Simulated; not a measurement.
# B2H5 (doublet): one geometry, many settings at distance B1–H4 along a hydrogen transfer = 1.379 Å

Aim: run B2H5 (doublet) at one geometry under a spread of methods and options, and see what each costs and gives.

Computed with an electronic-structure code, Gaussian basis. Level: the settings change from run to run.

9 further runs of the same task are left out: 3 for a mislabelled method, 5 that didn't finish, 1 set aside as unsound or not needed.

## (1) The system

The geometry derives from fragments relaxed apart (PBE0/def2-TZVP) and kept rigid, so it is no stationary point. A hydrogen atom is moved between rigid fragments.

7 atoms, charge 0, spin multiplicity 2.

Atoms are counted from 1 here; the program's logs count them from 0.

Bond lengths: B1–H2 1.193 Å, B1–H3 1.193 Å, B1–H4 1.379 Å, H4–B5 1.309 Å, B5–H6 1.191 Å, B5–H7 1.191 Å. Angles: H2–B1–H3 120.0°, H2–B1–H4 120.0°, H3–B1–H4 120.0°, B1–H4–B5 180.0°, H4–B5–H6 115.3°, H4–B5–H7 115.3°, H6–B5–H7 129.4°.

## (2) CCSDT(Q) on UHF/STO-3G

in.yaml

```yaml
crystal:
  periodic: [false, false, false]
  atoms:
    - {symbol: B, position_ang: [-1.338695, 0.000000, 0.000000]}
    - {symbol: H, position_ang: [-1.935429, 1.033571, 0.000000]}
    - {symbol: H, position_ang: [-1.935429, -1.033571, 0.000000]}
    - {symbol: H, position_ang: [0.040305, 0.000000, 0.000000]}
    - {symbol: B, position_ang: [1.349305, 0.000000, 0.000000]}
    - {symbol: H, position_ang: [1.858378, 0.000000, 1.077008]}
    - {symbol: H, position_ang: [1.858378, 0.000000, -1.077008]}
basis:
  gaussian: {orbitals: STO-3G}
magnetization: {spin_polarized: true, initial_magnetization: 1}
correlation: {method: ccsdt_q, electrons: all}
```

On the command line:

```bash
$ dft run in.yaml --threads 1 --pin off --events-out ev --progress --plain --max-ram 2393MiB
```

What it wrote (excerpt; [...] marks lines left out):

```text
Functional definition: HF
  name "HF"
  cite "Fock, Z. Phys. 61, 126 (1930) doi:10.1007/BF01340294"
  parent pbe
[...]
244 factors; integrals over basis functions are off by at most 4.2e-8 eV
[...]
mean field -1399.38622911 eV, -51.4264953816 hartree, gradient 2.2e-6 eV, S^2 0.767090; 10 other end points of the search recorded, 0 dependent functions left out
determinant -1399.38622911 eV, -51.4264953816 hartree, with singles and doubles -1402.00303933 eV, -51.5226613837 hartree
determinant -1398.91655451 eV, -51.4092351587 hartree, with singles and doubles -1401.65423406 eV, -51.5098430262 hartree
determinant -1398.85722858 eV, -51.4070549709 hartree, with singles and doubles -1401.63035363 eV, -51.5089654366 hartree
determinant -1399.38622911 eV, -51.4264953816 hartree, with singles and doubles -1402.00299400 eV, -51.5226597176 hartree
determinant -1398.91655451 eV, -51.4092351587 hartree, with singles and doubles -1401.65425574 eV, -51.5098438232 hartree
determinant -1398.85722858 eV, -51.4070549709 hartree, with singles and doubles -1401.63047615 eV, -51.5089699394 hartree
reference -1399.38622911 eV, -51.4264953816 hartree; 8, 7 occupied and 7, 8 virtual orbitals, 244 factors
second order -1.77082628 eV of doubles, -0.00000000 eV of singles
cycle   1  -2.30805088 eV  change   -5.4e-1 eV  update   5.7e-2
[...]
cycle  12  -2.64549544 eV  change    3.7e-7 eV  update   1.1e-6
perturbative correction -0.00075507 eV, -0.0000277482 hartree
Total energy: -1402.03247961 eV, -51.5237432940 hartree
```

It took 3.5 s on 1 thread of Intel Xeon 6975P-C, shared host.

From the report: ⟨S²⟩ of the determinant 0.767 (pure doublet: 0.75); correlation -2.6463 eV; T1 0.005; largest double amplitude 0.07.

## (3) NEVPT2(3,7)/STO-3G

Edit in.yaml of step 2 so:

```diff
@@ -12,3 +12,4 @@
   gaussian: {orbitals: STO-3G}
-magnetization: {spin_polarized: true, initial_magnetization: 1}
-correlation: {method: ccsdt_q, electrons: all}
+magnetization: {spin_polarized: false, initial_magnetization: 1}
+correlation: {method: sc_nevpt2, electrons: outside_noble_gas, active_space: {window: {electrons: 3, orbitals: 7}, states: [{multiplicity: 2, weights: [1, 1, 1, 1]}]}}
+output: {forces: true}
```

Same command.

What it wrote (excerpt; [...] marks lines left out):

```text
Functional definition: HF
  name "HF"
  cite "Fock, Z. Phys. 61, 126 (1930) doi:10.1007/BF01340294"
  parent pbe
[...]
244 factors; integrals over basis functions are off by at most 4.2e-8 eV
[...]
mean field -1399.21535642 eV, -51.4202159262 hartree, gradient 1.6e-6 eV, S^2 0.750000; 10 other end points of the search recorded, 0 dependent functions left out
reference -1399.21535642 eV, -51.4202159262 hartree; 8, 7 occupied and 7, 8 virtual orbitals, 244 factors
state -1399.65276721 eV, -51.4362904763 hartree
state -1399.13595886 eV, -51.4172981198 hartree
state -1399.11517034 eV, -51.4165341558 hartree
state -1391.31667927 eV, -51.1299448950 hartree
state -1399.65276721 eV, -51.4362904763 hartree; corrected -1401.14166362 eV, -51.4910064102 hartree
state -1399.13595886 eV, -51.4172981198 hartree; corrected -1400.72833688 eV, -51.4758169326 hartree
[...]
state -1391.31608222 eV, -51.1299229538 hartree; corrected -1393.07554249 eV, -51.1945819260 hartree
[...]
WARN: the results are in doubt because another end's mean lies 0.000 eV lower, and its corrected mean 0.011 eV higher
Total energy: -1398.92021978 eV, -51.4093698549 hartree
Atom 0 at    -1.338695     0.000000     0.000000 Å, force    -2.801084    -0.000002    -0.000000 eV/Å
Atom 1 at    -1.935429     1.033571     0.000000 Å, force     1.315147    -0.140301     0.000000 eV/Å
Atom 2 at    -1.935429    -1.033571     0.000000 Å, force     1.315147     0.140302     0.000000 eV/Å
Atom 3 at     0.040305     0.000000     0.000000 Å, force    -0.549216     0.000000     0.000000 eV/Å
Atom 4 at     1.349305     0.000000     0.000000 Å, force     2.288991     0.000000    -0.000000 eV/Å
Atom 5 at     1.858378     0.000000     1.077008 Å, force    -0.784492    -0.000000    -0.421309 eV/Å
Atom 6 at     1.858378     0.000000    -1.077008 Å, force    -0.784492    -0.000000     0.421309 eV/Å
Dipole moment:     0.049778     0.000000     0.000000 e Å
In doubt: another end's mean lies 0.000 eV lower, and its corrected mean 0.011 eV higher
```

Run time: 4.4 s. Hardware: 1 thread of Intel Xeon 6975P-C, shared host.

From the report: 48 determinants; active occupations (of the averaged states) 1.70, 0.50, 0.50, 0.29, 0.01, 0.00, 0.00. The program marks this result as in doubt; its last lines say why.

## (4) CASCI(9,5)/6-31G

Edit in.yaml of step 3 so:

```diff
@@ -11,5 +11,6 @@
 basis:
-  gaussian: {orbitals: STO-3G}
+  gaussian: {orbitals: 6-31G, fitting: {mean_field: def2-universal-jkfit}}
 magnetization: {spin_polarized: false, initial_magnetization: 1}
-correlation: {method: sc_nevpt2, electrons: outside_noble_gas, active_space: {window: {electrons: 3, orbitals: 7}, states: [{multiplicity: 2, weights: [1, 1, 1, 1]}]}}
+hamiltonian: {pseudopotentials: {relativity: none}}
+correlation: {active_space: {window: {electrons: 9, orbitals: 5}, fixed_orbitals: true, states: [{multiplicity: 2, weights: [1, 0.5]}]}}
 output: {forces: true}
```

Launched as before.

What it wrote (excerpt; [...] marks lines left out):

```text
Functional definition: HF
  name "HF"
  cite "Fock, Z. Phys. 61, 126 (1930) doi:10.1007/BF01340294"
  parent pbe
[...]
240 factors; integrals over basis functions are off by at most 4.9e-2 eV
[...]
mean field -1416.80377074 eV, -52.0665782307 hartree, gradient 1.1e-6 eV, S^2 0.750000; 9 other end points of the search recorded, 0 dependent functions left out
reference -1416.80377074 eV, -52.0665782307 hartree; 8, 7 occupied and 20, 21 virtual orbitals, 240 factors
state -1416.80377074 eV, -52.0665782307 hartree
state -1409.28249410 eV, -51.7901764120 hartree
[...]
Total energy: -1414.29667853 eV, -51.9744442912 hartree
Atom 0 at    -1.338695     0.000000     0.000000 Å, force    -0.779210     0.000000    -0.000000 eV/Å
Atom 1 at    -1.935429     1.033571     0.000000 Å, force     0.485847     0.444528     0.000000 eV/Å
Atom 2 at    -1.935429    -1.033571     0.000000 Å, force     0.485847    -0.444528    -0.000000 eV/Å
Atom 3 at     0.040305     0.000000     0.000000 Å, force     1.487171     0.000000    -0.000000 eV/Å
Atom 4 at     1.349305     0.000000     0.000000 Å, force    -1.195608    -0.000000    -0.000000 eV/Å
Atom 5 at     1.858378     0.000000     1.077008 Å, force    -0.242024     0.000000    -0.480373 eV/Å
Atom 6 at     1.858378     0.000000    -1.077008 Å, force    -0.242024    -0.000000     0.480373 eV/Å
Dipole moment:     0.794342    -0.000000    -0.000000 e Å
```

It took 0.24 s on 1 thread of Intel Xeon 6975P-C, shared host.

From the report: 2 determinants; active occupations (of the averaged states) 2.00, 2.00, 2.00, 1.67, 1.33.

## (5) MP2 on ROHF/cc-pVDZ

Edit in.yaml of step 4 so:

```diff
@@ -11,6 +11,5 @@
 basis:
-  gaussian: {orbitals: 6-31G, fitting: {mean_field: def2-universal-jkfit}}
+  gaussian: {orbitals: cc-pVDZ, point_charges: [{charge: -1.00, position_ang: [4.361, 0.896, 0.568]}]}
 magnetization: {spin_polarized: false, initial_magnetization: 1}
-hamiltonian: {pseudopotentials: {relativity: none}}
-correlation: {active_space: {window: {electrons: 9, orbitals: 5}, fixed_orbitals: true, states: [{multiplicity: 2, weights: [1, 0.5]}]}}
-output: {forces: true}
+correlation: {method: mp2, electrons: outside_noble_gas}
+scf: {lower_state_search: off}
```

The command is unchanged.

What it wrote (excerpt; [...] marks lines left out):

```text
Functional definition: HF
  name "HF"
  cite "Fock, Z. Phys. 61, 126 (1930) doi:10.1007/BF01340294"
  parent pbe
[...]
476 factors; integrals over basis functions are off by at most 1.2e-3 eV
[...]
mean field -1418.33382243 eV, -52.1228065932 hartree, gradient 2.0e-6 eV, S^2 0.750000; 0 other end points of the search recorded, 0 dependent functions left out
2 core orbitals not correlated: weight in the atoms' cores, before any rotation towards them, 1.000 or more for the frozen orbitals, at most 0.000 for the correlated occupied ones
reference -1418.33382243 eV, -52.1228065932 hartree; 6, 5 occupied and 45, 46 virtual orbitals, 476 factors
second order -4.85517750 eV of doubles, -0.05293760 eV of singles
Total energy: -1423.24193754 eV, -52.3031764964 hartree
Checks for a lower state left out: stability, starts, cluster_reference, orbital_swaps, neighbouring_geometries, increment
```

It took 0.18 s on 1 thread of Intel Xeon 6975P-C, shared host.

## (6) HF/cc-pVDZ

Edit in.yaml of step 5 so:

```diff
@@ -11,5 +11,5 @@
 basis:
-  gaussian: {orbitals: cc-pVDZ, point_charges: [{charge: -1.00, position_ang: [4.361, 0.896, 0.568]}]}
-magnetization: {spin_polarized: false, initial_magnetization: 1}
-correlation: {method: mp2, electrons: outside_noble_gas}
-scf: {lower_state_search: off}
+  gaussian: {orbitals: cc-pVDZ}
+magnetization: {spin_polarized: true, initial_magnetization: 1}
+hamiltonian: {xc: hf}
+output: {forces: true, orbitals: {seedname: orbitals}}
```

Launched as before.

What it wrote (excerpt; [...] marks lines left out):

```text
Functional definition: HF
  name "HF"
  cite "Fock, Z. Phys. 61, 126 (1930) doi:10.1007/BF01340294"
  parent pbe
[...]
476 factors; integrals over basis functions are off by at most 1.2e-3 eV
[...]
mean field -1417.66342590 eV, -52.0981699752 hartree, gradient 1.5e-5 eV, S^2 0.767041; 7 other end points of the search recorded, 0 dependent functions left out
[...]
reference -1417.66342590 eV, -52.0981699752 hartree; 8, 7 occupied and 45, 46 virtual orbitals, 476 factors
Total energy: -1417.66342590 eV, -52.0981699752 hartree
Atom 0 at    -1.338695     0.000000     0.000000 Å, force    -2.189914     0.000000     0.000000 eV/Å
Atom 1 at    -1.935429     1.033571     0.000000 Å, force     1.124904     0.624862     0.000000 eV/Å
Atom 2 at    -1.935429    -1.033571     0.000000 Å, force     1.124904    -0.624862     0.000000 eV/Å
Atom 3 at     0.040305     0.000000     0.000000 Å, force     1.476064    -0.000000    -0.000000 eV/Å
Atom 4 at     1.349305     0.000000     0.000000 Å, force    -1.270329     0.000000     0.000000 eV/Å
Atom 5 at     1.858378     0.000000     1.077008 Å, force    -0.132815    -0.000000    -0.150682 eV/Å
Atom 6 at     1.858378     0.000000    -1.077008 Å, force    -0.132815    -0.000000     0.150682 eV/Å
Dipole moment:     0.879503    -0.000000    -0.000000 e Å
```

Wall time 0.72 s (1 thread of Intel Xeon 6975P-C, shared host).

From the report: ⟨S²⟩ of the determinant 0.767 (pure doublet: 0.75).

## (7) CCSDT(Q)/B on ROHF/6-31G

Edit in.yaml of step 6 so:

```diff
@@ -11,5 +11,4 @@
 basis:
-  gaussian: {orbitals: cc-pVDZ}
-magnetization: {spin_polarized: true, initial_magnetization: 1}
-hamiltonian: {xc: hf}
-output: {forces: true, orbitals: {seedname: orbitals}}
+  gaussian: {orbitals: 6-31G}
+magnetization: {spin_polarized: false, initial_magnetization: 1}
+correlation: {method: ccsdt_q_b, electrons: outside_noble_gas}
```

Launched as before.

What it wrote (excerpt; [...] marks lines left out):

```text
Functional definition: HF
  name "HF"
  cite "Fock, Z. Phys. 61, 126 (1930) doi:10.1007/BF01340294"
  parent pbe
[...]
651 factors; integrals over basis functions are off by at most 1.9e-7 eV
[...]
mean field -1416.80378676 eV, -52.0665788193 hartree, gradient 2.0e-6 eV, S^2 0.750000; 10 other end points of the search recorded, 0 dependent functions left out
[...]
determinant -1416.80378676 eV, -52.0665788193 hartree, with singles and doubles -1420.68451355 eV, -52.2091928985 hartree
determinant -1416.75965435 eV, -52.0649569832 hartree, with singles and doubles -1420.66275597 eV, -52.2083933220 hartree
determinant -1416.38477713 eV, -52.0511804994 hartree, with singles and doubles -1420.17785508 eV, -52.1905735431 hartree
determinant -1416.80378676 eV, -52.0665788193 hartree, with singles and doubles -1420.68474255 eV, -52.2092013139 hartree
determinant -1416.75965435 eV, -52.0649569832 hartree, with singles and doubles -1420.66296670 eV, -52.2084010663 hartree
determinant -1416.38477713 eV, -52.0511804994 hartree, with singles and doubles -1420.17787608 eV, -52.1905743147 hartree
2 core orbitals not correlated: weight in the atoms' cores, before any rotation towards them, 1.000 or more for the frozen orbitals, at most 0.000 for the correlated occupied ones
reference -1416.80378676 eV, -52.0665788193 hartree; 6, 5 occupied and 20, 21 virtual orbitals, 651 factors
second order -2.92254972 eV of doubles, -0.04323616 eV of singles
cycle   1  -3.59754354 eV  change   -6.3e-1 eV  update   6.5e-2
[...]
cycle  16  -3.96683574 eV  change    2.0e-7 eV  update   1.2e-6
perturbative correction -0.00144447 eV, -0.0000530833 hartree
Total energy: -1420.77206697 eV, -52.2124104273 hartree
```

Run time: 8.5 s. Hardware: 1 thread of Intel Xeon 6975P-C, shared host.

From the report: correlation -3.9683 eV; T1 0.016; largest double amplitude 0.05.

## (8) BCCD on ROHF/cc-pVDZ

Edit in.yaml of step 7 so:

```diff
@@ -11,4 +11,4 @@
 basis:
-  gaussian: {orbitals: 6-31G}
+  gaussian: {orbitals: cc-pVDZ}
 magnetization: {spin_polarized: false, initial_magnetization: 1}
-correlation: {method: ccsdt_q_b, electrons: outside_noble_gas}
+correlation: {method: bccd, electrons: outside_noble_gas}
```

The command is unchanged.

What it wrote (excerpt; [...] marks lines left out):

```text
Functional definition: HF
  name "HF"
  cite "Fock, Z. Phys. 61, 126 (1930) doi:10.1007/BF01340294"
  parent pbe
[...]
476 factors; integrals over basis functions are off by at most 1.2e-3 eV
[...]
mean field -1417.55876733 eV, -52.0943238434 hartree, gradient 1.9e-6 eV, S^2 0.750000; 9 other end points of the search recorded, 0 dependent functions left out
[...]
determinant -1417.55876733 eV, -52.0943238434 hartree, with singles and doubles -1423.65310836 eV, -52.3182867455 hartree
determinant -1417.52468776 eV, -52.0930714423 hartree, with singles and doubles -1423.64254349 eV, -52.3178984937 hartree
determinant -1417.10218142 eV, -52.0775446207 hartree, with singles and doubles -1423.18679486 eV, -52.3011500403 hartree
determinant -1417.55876733 eV, -52.0943238434 hartree, with singles and doubles -1423.65320840 eV, -52.3182904218 hartree
determinant -1417.52468776 eV, -52.0930714423 hartree, with singles and doubles -1423.64262515 eV, -52.3179014948 hartree
determinant -1417.10218142 eV, -52.0775446207 hartree, with singles and doubles -1423.18685630 eV, -52.3011522985 hartree
2 core orbitals not correlated: weight in the atoms' cores, before any rotation towards them, 1.000 or more for the frozen orbitals, at most 0.000 for the correlated occupied ones
reference -1417.55876733 eV, -52.0943238434 hartree; 6, 5 occupied and 45, 46 virtual orbitals, 476 factors
second order -4.85279794 eV of doubles, -0.05312207 eV of singles
cycle   1  -6.09311628 eV  change    1.3e-3 eV  update   2.9e-3
[...]
cycle   7  -6.09126051 eV  change    3.0e-6 eV  update   9.1e-6
Total energy: -1423.65002784 eV, -52.3181735384 hartree
```

Run time: 5 s. Hardware: 1 thread of Intel Xeon 6975P-C, shared host.

From the report: correlation -6.0913 eV; largest double amplitude 0.05.

## (9) BCCD(T) on UHF/cc-pVDZ

Edit in.yaml of step 8 so:

```diff
@@ -12,3 +12,4 @@
   gaussian: {orbitals: cc-pVDZ}
-magnetization: {spin_polarized: false, initial_magnetization: 1}
-correlation: {method: bccd, electrons: outside_noble_gas}
+magnetization: {spin_polarized: true, initial_magnetization: 1}
+correlation: {method: bccd_t, electrons: outside_noble_gas, diis_vectors: 2}
+scf: {lower_state_search: full}
```

The command is unchanged.

What it wrote (excerpt; [...] marks lines left out):

```text
Functional definition: HF
  name "HF"
  cite "Fock, Z. Phys. 61, 126 (1930) doi:10.1007/BF01340294"
  parent pbe
[...]
476 factors; integrals over basis functions are off by at most 1.2e-3 eV
[...]
mean field -1417.66342590 eV, -52.0981699752 hartree, gradient 3.1e-6 eV, S^2 0.767041; 13 other end points of the search recorded, 0 dependent functions left out
determinant -1417.66342590 eV, -52.0981699752 hartree, with singles and doubles -1423.65468036 eV, -52.3183445153 hartree
determinant -1417.62547301 eV, -52.0967752322 hartree, with singles and doubles -1423.64417619 eV, -52.3179584942 hartree
determinant -1417.26630370 eV, -52.0835760033 hartree, with singles and doubles -1423.18947097 eV, -52.3012483857 hartree
determinant -1417.66342590 eV, -52.0981699752 hartree, with singles and doubles -1423.65490264 eV, -52.3183526842 hartree
determinant -1417.62547301 eV, -52.0967752322 hartree, with singles and doubles -1423.64436030 eV, -52.3179652600 hartree
determinant -1417.26630370 eV, -52.0835760033 hartree, with singles and doubles -1423.18953378 eV, -52.3012506937 hartree
2 core orbitals not correlated: weight in the atoms' cores, before any rotation towards them, 1.000 or more for the frozen orbitals, at most 0.000 for the correlated occupied ones
reference -1417.66342590 eV, -52.0981699752 hartree; 6, 5 occupied and 45, 46 virtual orbitals, 476 factors
second order -4.79929388 eV of doubles, -0.00000000 eV of singles
cycle   1  -5.98802701 eV  change    3.4e-3 eV  update   2.4e-3
[...]
cycle   7  -5.98697153 eV  change   -4.5e-6 eV  update   9.3e-6
perturbative correction -0.12844622 eV, -0.0047203115 hartree
Total energy: -1423.77884365 eV, -52.3229074322 hartree
```

Wall time 7.5 s (1 thread of Intel Xeon 6975P-C, shared host).

From the report: ⟨S²⟩ of the determinant 0.767 (pure doublet: 0.75); correlation -6.1154 eV; largest double amplitude 0.05.

## (10) The runs in one table

Where basis and cores are those of an earlier UCCSDT(Q)/cc-pVDZ run (-1423.8098 eV), and the state is the same kind, the miss against it is given. † marks a result that the program doubts.

| level | correlated | functions | energy (eV) | from UCCSDT(Q) (meV) | time |
| --- | --- | --- | --- | --- | --- |
| CCSDT(Q) on UHF/STO-3G | all | 15 | -1402.0325 |  | 3.5 s |
| NEVPT2(3,7)/STO-3G (mean of several states) † | outside noble gas | 15 | -1398.9202 |  | 4.4 s |
| CASCI(9,5)/6-31G (mean of several states) |  | 28 | -1414.2967 |  | 0.24 s |
| MP2 on ROHF/cc-pVDZ (beside a point charge) | outside noble gas | 53 | -1423.2419 |  | 0.18 s |
| HF/cc-pVDZ |  | 53 | -1417.6634 | 6146.4 | 0.72 s |
| CCSDT(Q)/B on ROHF/6-31G | outside noble gas | 28 | -1420.7721 |  | 8.5 s |
| BCCD on ROHF/cc-pVDZ | outside noble gas | 53 | -1423.6500 | 159.8 | 5 s |
| BCCD(T) on UHF/cc-pVDZ | outside noble gas | 53 | -1423.7788 | 31.0 | 7.5 s |

## (11) Outcome

| quantity | value |
| --- | --- |
| runs | 8 |
| quickest | MP2 on ROHF/cc-pVDZ (beside a point charge), 0.18 s |
| slowest | CCSDT(Q)/B on ROHF/6-31G, 8.5 s |

**Reading.** Total energies in different bases, with other cores or another treatment of relativity can't be set against each other. CCSDT(Q)/B on ROHF/6-31G took 47 times as long as MP2 on ROHF/cc-pVDZ (beside a point charge); the jobs differ in more than the method. Among the correlated runs with a miss given, it spans +31 to +160 meV. Hartree-Fock, CASSCF and CASCI lack dynamic correlation by design.
